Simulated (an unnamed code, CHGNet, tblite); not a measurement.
## How well does each level of theory give the elastic constant C12 of zinc-blende BP?

Reference value: 100 GPa (measured, temperature not stated, not corrected to a static lattice, sources range from 83.0 to 100; as tabulated in Råsander and Moram (2015), arXiv:1505.02379).

```tsv
level (code)	value (GPa)	cell (Å³/atom)
GFN1-xTB (tblite)	93.5	11.96
CHGNet 0.3.0 (CHGNet)	112	11.71
LDA (unnamed code)	84.4	11.32
PBE (unnamed code)	73.3	11.76
PBEsol (unnamed code)	___	11.54
r²SCAN (unnamed code)	73.4	11.67
HSE06 (unnamed code)	___	11.57
```

Fill in the missing entries.


- PBEsol (unnamed code), value (GPa): 81.0
- HSE06 (unnamed code), value (GPa): 78.6

Differences against the reference: GFN1-xTB -6.5 %, CHGNet 0.3.0 +12.0 %, LDA -15.6 %, PBE -27 %, PBEsol -19.0 %, r²SCAN -27 %, HSE06 -21 %.

The reference's temperature isn't stated, so close values are not ranked against it.

The reference has no zero-point or thermal correction, while the calculations are for a static lattice, so the differences are not the levels' errors alone.  GFN1-xTB: the method was fitted mainly to molecules. GFN1-xTB: the run uses a supercell at the zone centre in place of a k mesh. Each level is taken at its own relaxed cell. Cutoffs and k meshes differ between the levels. The unnamed code's density-functional and Hartree–Fock values are scalar-relativistic unless marked +SOC, with PAW data made under PBE.

Machine-learned potentials (CHGNet 0.3.0) are trained on DFT data, which may include these solids.

Differences are worked out from the printed values.
